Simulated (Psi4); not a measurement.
**CH4S (SMILES CS): a chain of runs**

Wanted: a geometry optimisation (wB97X-D/3-21G), then the harmonic vibrations, then a single-point energy (CCSD(T)/cc-pVDZ), then the excited states (TD-wB97X-D/3-21G) of CH4S. 

The calculation is run with Psi4 1.11.

**Experimental background.**

NIST CCCBDB quotes, for the gas: dipole moment 1.52 D.

How close the calculation comes is told below.

### Step 1. Starting point

CH4S has 6 atoms, charge 0, and is taken as a singlet. SMILES: `CS`. Geometry: relaxed at PBE0-D4/def2-TZVP. The run starts from this shape.

Bond lengths: C1–S2 1.806 Å, C1–H3 1.089 Å, C1–H4 1.090 Å, C1–H5 1.089 Å, S2–H6 1.342 Å. Angles: C1–S2–H6 97.1°, S2–C1–H3 111.5°, S2–C1–H4 106.2°, S2–C1–H5 111.5°, H3–C1–H4 108.6°, H3–C1–H5 110.3°, H4–C1–H5 108.6°.

### Step 2. A geometry optimisation at wB97X-D/3-21G (density fitting) (run 1)

File input.inp:

```
memory 1600 MB

molecule m {
  0 1
  C
  S 1 1.806122
  H 1 1.089289 2 111.52958
  H 1 1.090036 3 108.56953 2 116.64581
  H 1 1.08929 3 110.29746 4 118.84475
  H 2 1.341756 1 97.1245 3 -61.90743
}

set {
  basis        3-21G
  geom_maxiter 60
}

energy_value, wavefunction = opt('wb97x-d', return_wfn=True)
print_variables()
```

The run is started by

```bash
$ psi4 -i input.inp -o input.out -n 1
```

input.out, cut to the lines that bear on the results:

```text
[...]
  Running in c1 symmetry.
[...]
  Nuclear repulsion =   56.535155535086560
[...]
  Multiplicity = 1
[...]
  Nalpha       = 13
  Nbeta        = 13
[...]
    Number of basis functions: 30
[...]
   @DF-RKS iter   1:  -436.42504249839618   -3.30753e-01   1.02122e-02 ADIIS/DIIS
[...]
   @DF-RKS iter   7:  -436.48313625831474   -2.27374e-13   5.42814e-09 DIIS
[...]
    Orbital Energies [Eh]
    ---------------------
    Doubly Occupied:
       1A    -88.400246     2A    -10.271505     3A     -8.001445
       4A     -5.957479     5A     -5.953210     6A     -5.944475
       7A     -0.880252     8A     -0.750255     9A     -0.536159
      10A     -0.522352    11A     -0.475355    12A     -0.407755
      13A     -0.320645
[...]
  @DF-RKS Final Energy:  -436.48313625831474
   => Energetics <=
    Nuclear Repulsion Energy =             54.8074667443607240
    One-Electron Energy =                -709.8001464641436087
    Two-Electron Energy =                 241.7936822777785721
    DFT Exchange-Correlation Energy =     -23.2832770700435034
    Empirical Dispersion Energy =          -0.0008617462668725
    VV10 Nonlocal Energy =                  0.0000000000000000
    Total Energy =                       -436.4831362583147438
[...]
 Multipole Moments:
 ------------------------------------------------------------------------------------
     Multipole            Electronic (a.u.)      Nuclear  (a.u.)        Total (a.u.)
 ------------------------------------------------------------------------------------
 L = 1.  Multiply by 2.5417464519 to convert [e a0] to [Debye]
 Dipole X            :         -0.5674096            0.9722144            0.4048049
 Dipole Y            :         -0.3088240            0.5291473            0.2203232
 Dipole Z            :          3.1735782           -3.8449394           -0.6713612
 Magnitude           :                                                    0.8143311
[...]
  -Total Gradient:
     Atom            X                  Y                   Z
    ------   -----------------  -----------------  -----------------
       1       -0.000045669498    -0.000024821859    -0.000110404298
       2       -0.000132373766    -0.000072051529    -0.000187627424
       3       -0.000007030805    -0.000022423457    -0.000116606121
       4        0.000025151947     0.000013678484    -0.000181934437
       5       -0.000022642577     0.000006259679    -0.000116600709
       6       -0.000109798856    -0.000059767298    -0.000079629135
[...]
    Final optimized geometry and variables:
    Molecular point group: c1
    Full point group: C1
    Geometry (in Angstrom), charge = 0, multiplicity = 1:
    C
    S             1    1.892327
    H             1    1.089294      2  109.972871
    H             1    1.089537      3  109.900940      2  115.917133
    H             1    1.089294      3  111.279319      4  121.971208
    H             2    1.368665      1   96.436769      3  -61.441857
  Variable Map:
  ----------------------------------------------------------------------------
  "CURRENT ENERGY"                       =>    -436.483136258315
  "CURRENT REFERENCE ENERGY"             =>    -436.483136258315
[...]
```

The script printed:

```text
Optimizer: Optimization complete!
```

It took 25 s on 1 thread of Intel Xeon Platinum 8259CL at 2.50GHz (Skylake/Cascade Lake), shared host; peak memory 0.35 GiB.

Steps, from the record of the run:

```
step  energy from the first frame kept (eV)  largest force (eV/Å)
   0                                 0.0000                1.6035
   1                                -0.0640                0.5873
   2                                -0.0729                0.1749
   3                                -0.0737                0.0346
   4                                -0.0737                0.0124
```

After the run. Bond lengths: C1–S2 1.892 Å, C1–H3 1.089 Å, C1–H4 1.090 Å, C1–H5 1.089 Å, S2–H6 1.369 Å. Angles: C1–S2–H6 96.4°, S2–C1–H3 110.0°, S2–C1–H4 105.7°, S2–C1–H5 110.0°, H3–C1–H4 109.9°, H3–C1–H5 111.3°, H4–C1–H5 109.9°.

### Step 3. Vibrational wavenumbers at wB97X-D/3-21G (density fitting) (run 2)

File job.inp:

```
memory 1600 MB

molecule {
  0 1
  C
  S 1 1.892327
  H 1 1.089294 2 109.97289
  H 1 1.089536 3 109.901 2 115.9172
  H 1 1.089294 3 111.27924 4 121.97117
  H 2 1.368666 1 96.43674 3 -61.44182
  symmetry c1
}

set t 298.15
set rotational_symmetry_number 1

freq('wb97x-d/3-21G')
```

The run is started by

```bash
$ psi4 job.inp job.out -n 1
```

job.out, cut to the lines that bear on the results:

```text
[...]
  Running in c1 symmetry.
[...]
  Nuclear repulsion =   54.807471041837275
[...]
  Multiplicity = 1
[...]
  Nalpha       = 13
  Nbeta        = 13
[...]
    Number of basis functions: 30
[...]
   @DF-RKS iter   1:  -436.42976938088702   -4.50553e-01   9.91175e-03 ADIIS/DIIS
[...]
   @DF-RKS iter   9:  -436.48313559343421   -2.67164e-12   5.92585e-09 DIIS
[...]
  @DF-RKS Final Energy:  -436.48313559343421
   => Energetics <=
    Nuclear Repulsion Energy =             54.8136858988044295
    One-Electron Energy =                -709.8122744925635743
    Two-Electron Energy =                 241.7998461383308495
    DFT Exchange-Correlation Energy =     -23.2835310621376799
    Empirical Dispersion Energy =          -0.0008620758682570
    VV10 Nonlocal Energy =                  0.0000000000000000
    Total Energy =                       -436.4831355934342128
[...]
  -Total Gradient:
     Atom            X                  Y                   Z
    ------   -----------------  -----------------  -----------------
       1        0.000316797701    -0.000161524672    -0.000346000991
       2       -0.000076942837    -0.000111955324    -0.000187741910
       3       -0.000041675067    -0.000003944572    -0.000102805369
       4       -0.000007887828     0.000032880556    -0.000139887759
       5       -0.000300828549     0.000183794883     0.000172515221
       6       -0.000186402812    -0.000102155764    -0.000186130541
[...]
  ==> Harmonic Vibrational Analysis <==
[...]
  Freq [cm^-1]                 205.2352            668.4466            799.5127
[...]
  IR activ [km/mol]            28.2020              5.3210              3.0977
[...]
  Freq [cm^-1]                1000.3001           1108.5523           1415.0351
[...]
  IR activ [km/mol]             8.6043             25.2260              2.0348
[...]
  Freq [cm^-1]                1541.0914           1548.2242           2520.0646
[...]
  IR activ [km/mol]            14.3597             14.0939             30.8335
[...]
  Freq [cm^-1]                3116.0633           3217.7327           3220.0095
[...]
  IR activ [km/mol]            13.4251              5.0973              1.9486
[...]
  Total E_0, Enthalpy at 0 [K]                                                         -436.43675207 [Eh]
[...]
  Total H, Enthalpy at  298.15 [K]                                                     -436.43214209 [Eh]
[...]
  Total G, Gibbs energy at  298.15 [K]                                                 -436.46113618 [Eh]
[...]
```

Standard output:

```text
Warning: used thermodynamics relations inappropriate for low-frequency modes: ['205.2352']
```

Run time: 2.7 min. Hardware: 1 thread of Intel Xeon Platinum 8259CL at 2.50GHz (Skylake/Cascade Lake), shared host; peak memory 0.33 GiB.

### Step 4. A single-point energy at CCSD(T)/cc-pVDZ (run 3)

File calc.inp:

```
memory 1.6 GB

molecule mol {
  C     -0.168074    -0.294376    -0.429455
  S      0.575531     0.045570     1.277118
  H     -1.205218     0.037552    -0.456235
  H     -0.120978    -1.374928    -0.560905
  H      0.424857     0.198913    -1.198650
  H      0.424918     1.405470     1.241992
}

set {
  basis cc-pVDZ
  scf_type pk
  freeze_core true
}

energy("ccsd(t)")
print_variables()
```

The run is started by

```bash
$ psi4 -n 1 calc.inp calc.out
```

calc.out, cut to the lines that bear on the results:

```text
[...]
  Running in c1 symmetry.
[...]
  Nuclear repulsion =   54.807461528226888
[...]
  Multiplicity = 1
[...]
  Nalpha       = 13
  Nbeta        = 13
[...]
    Number of basis functions: 52
[...]
   @RHF iter   1:  -437.67975938993504   -5.10957e-01   4.49155e-03 ADIIS/DIIS
[...]
   @RHF iter  11:  -437.72350287600534   -1.13687e-12   3.27666e-09 DIIS
[...]
    Orbital Energies [Eh]
    ---------------------
    Doubly Occupied:
       1A    -91.951615     2A    -11.270888     3A     -8.952460
       4A     -6.634409     5A     -6.633033     6A     -6.630700
       7A     -1.019539     8A     -0.867031     9A     -0.600376
      10A     -0.589553    11A     -0.517403    12A     -0.449456
      13A     -0.355050
[...]
  @RHF Final Energy:  -437.72350287600534
   => Energetics <=
    Nuclear Repulsion Energy =             54.8074615282268880
    One-Electron Energy =                -712.1189000837086951
    Two-Electron Energy =                 219.5879356794764590
    Total Energy =                       -437.7235028760053410
[...]
 Multipole Moments:
 ------------------------------------------------------------------------------------
     Multipole            Electronic (a.u.)      Nuclear  (a.u.)        Total (a.u.)
 ------------------------------------------------------------------------------------
 L = 1.  Multiply by 2.5417464519 to convert [e a0] to [Debye]
 Dipole X            :          1.3959551           -1.6825484           -0.2865933
 Dipole Y            :         -0.1731907            0.3936208            0.2204301
 Dipole Z            :          3.0273741           -3.6087207           -0.5813466
 Magnitude           :                                                    0.6846087
[...]
      * MP2 total energy                      = -438.009811157200204
[...]
      * CCSD total energy                     = -438.045411692662924
[...]
      * CCSD(T) total energy                  = -438.053848785598234
[...]
```

It took 10 s on 1 thread of Intel Xeon Platinum 8259CL at 2.50GHz (Skylake/Cascade Lake), shared host; peak memory 0.28 GiB.

[end of part 1 of 2]
